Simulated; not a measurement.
**CHSi (doublet): trial inputs and their diagnosis at distance C2–H3 = 1.209 Å**

3 inputs are run for CHSi (doublet) as typed; the log has to tell whether the result can be used and what must change.

Method: the settings change from run to run; program: unnamed code, Gaussian basis.

19 further runs of the same task are left out: 1 for a mislabelled method, 1 for a known fault of the program, 9 that didn't finish, 8 set aside as unsound or not needed.

**1. The geometry**

The geometry derives from a PBE0/def2-TZVP stationary point (not a proven minimum). One bond is set to the value named and the two fragments are kept rigid.

3 atoms, charge 0, spin multiplicity 2.

Atoms are counted from 1 here; the program's logs count them from 0.

Bond lengths: Si1–C2 1.682 Å, C2–H3 1.209 Å. Angles: Si1–C2–H3 180.0°.

**2. Input 1**

in.yaml reads:

```yaml
crystal:
  periodic: [false, false, false]
  atoms:
    - {symbol: Si, position_ang: [0.000000, 0.000000, 1.524634]}
    - {symbol: C, position_ang: [0.000000, 0.000000, -0.157817]}
    - {symbol: H, position_ang: [0.000000, 0.000000, -1.366817]}
basis:
  gaussian: {orbitals: "6-31++G**"}
magnetization: {spin_polarized: false, initial_magnetization: 2}
hamiltonian: {xc: hf}
scf: {lower_state_search: off}
output: {forces: true, orbitals: {seedname: orbitals}}
```

Run with:

```
$ dft run in.yaml --threads 1 --pin off --events-out ev --progress --plain --max-ram 2393MiB
```

Log:

```text
Error: a molecule whose nuclei and cores have a total charge of 21 cannot have a net charge of 0 together with 2 unpaired electrons
```

It took 0.03 s on 1 thread of Arm Neoverse V1, shared host.

**Diagnosis.** The run was refused. The number of unpaired electrons doesn't fit the electron count. To mend it, make charge and initial_magnetization agree.

**3. Input 2**

in.yaml reads:

```yaml
crystal:
  periodic: [false, false, false]
  atoms:
    - {symbol: Si, position_ang: [0.000000, 0.000000, 1.524634]}
    - {symbol: C, position_ang: [0.000000, 0.000000, -0.157817]}
    - {symbol: H, position_ang: [0.000000, 0.000000, -1.366817]}
basis:
  gaussian: {orbitals: def2-SVP}
magnetization: {spin_polarized: false, initial_magnetization: 1}
correlation: {active_space: {ras: {orbitals: [4, 1, 26], electrons: 10, max_holes: 2, max_particles: 2}, fixed_orbitals: true}}
output: {forces: true}
```

Launched as before.

Log:

```text
Functional definition: HF
  name "HF"
  cite "Fock, Z. Phys. 61, 126 (1930) doi:10.1007/BF01340294"
  parent pbe
  exchange = exact_x
  correlation = 0
365 factors; integrals over basis functions are off by at most 8.2e-4 eV
mean field evaluation 1: about -8900.2730 eV, gradient 1.5e1 eV
mean field evaluation 2: about -8900.2733 eV, gradient 1.5e1 eV
mean field evaluation 4: about -8901.1699 eV, gradient 2.7e0 eV
mean field evaluation 8: about -8901.2133 eV, gradient 8.0e-3 eV
mean field evaluation 16: about -8898.7417 eV, gradient 3.3e-1 eV
mean field evaluation 32: about -8898.8563 eV, gradient 1.4e0 eV
mean field -8901.21326242 eV, -327.1135539348 hartree, gradient 1.8e-6 eV, S^2 0.750000; 6 other end points of the search recorded, 0 dependent functions left out
reference -8901.21326242 eV, -327.1135539348 hartree; 11, 10 occupied and 26, 27 virtual orbitals, 365 factors
Error: 10 electrons in 31 orbitals form no window around the highest filled level of the reference
```

Run time: 0.36 s. Hardware: 1 thread of Arm Neoverse V1, shared host.

What is wrong: The run stopped with an error. The electron count of the restricted space is wrong. Cure: count the correlated electrons again.

**4. Input 3**

in.yaml reads:

```yaml
crystal:
  periodic: [false, false, false]
  atoms:
    - {symbol: Si, position_ang: [0.300000, 0.000000, -0.107817]}
    - {symbol: C, position_ang: [0.000000, 0.000000, -0.157817]}
    - {symbol: H, position_ang: [0.000000, 0.000000, -1.366817]}
basis:
  gaussian: {orbitals: def2-SVP}
magnetization: {spin_polarized: false, initial_magnetization: 1}
hamiltonian: {pseudopotentials: {relativity: none}}
correlation: {method: fic_mrcisd_q_relaxed, electrons: outside_noble_gas, active_space: {window: {electrons: 1, orbitals: 3}}}
```

Same command.

Log, cut to the lines that bear on the results:

```text
Functional definition: HF
  name "HF"
  cite "Fock, Z. Phys. 61, 126 (1930) doi:10.1007/BF01340294"
  parent pbe
[...]
368 factors; integrals over basis functions are off by at most 1.5e-3 eV
[...]
a density is far from that of the atoms, so the factors are made again for it
408 factors; integrals over basis functions are off by at most 7.2e-4 eV
[...]
mean field -7905.01777624 eV, -290.5040450634 hartree, gradient 1.4e-6 eV, S^2 0.750000; 2 other end points of the search recorded, 0 dependent functions left out
reference -7905.01777624 eV, -290.5040450634 hartree; 11, 10 occupied and 26, 27 virtual orbitals, 408 factors
state -7905.01777624 eV, -290.5040450634 hartree
contracted CI cycle   1: correlation 0.00000000 eV, 0.0000000000 hartree, residual 2.02e1 eV
contracted CI cycle   2: correlation -4.60984195 eV, -0.1694085670 hartree, residual 2.32e0 eV
contracted CI cycle   3: correlation -4.69699832 eV, -0.1726115045 hartree, residual 5.67e-1 eV
contracted CI cycle   4: correlation -4.70205316 eV, -0.1727972666 hartree, residual 1.48e-1 eV
contracted CI cycle   5: correlation -4.70247164 eV, -0.1728126454 hartree, residual 4.64e-2 eV
contracted CI cycle   6: correlation -4.70250953 eV, -0.1728140378 hartree, residual 1.28e-2 eV
contracted CI cycle   7: correlation -4.70251235 eV, -0.1728141414 hartree, residual 3.55e-3 eV
contracted CI cycle   8: correlation -4.70251260 eV, -0.1728141507 hartree, residual 1.20e-3 eV
state -7905.01777624 eV, -290.5040450634 hartree; corrected -7910.05950088 eV, -290.6893250263 hartree
WARN: 2 active orbitals are nearly empty or full. The corrections depend on them more than the energy does, and are more stable in an active space without them
Total energy: -7910.05950088 eV, -290.6893250263 hartree
```

It took 0.99 s on 1 thread of Arm Neoverse V1, shared host.

Diagnosis: The run converged, which proves nothing about the input. One atom lies on top of another. The shortest distance is 0.30 Å, against 1.21 Å in the geometry of step 1. Its energy belongs to another geometry. Cure: restore its position.

**5. Summary**

```
input                            level                ended                                                            cause    time
    1                     HF/6-31++G**              refused  the number of unpaired electrons doesn't fit the electron count  0.03 s
    2                    CISD/def2-SVP  stopped by an error              the electron count of the restricted space is wrong  0.36 s
    3  MRCISD+Q(relaxed)(1,3)/def2-SVP            converged                                  one atom lies on top of another  0.99 s
```

1 refused, 1 stopped by an error, 1 converged. The input that converges on a wrong geometry or spin is the dangerous one: no error points at it, so geometry and ⟨S²⟩ have to be checked.
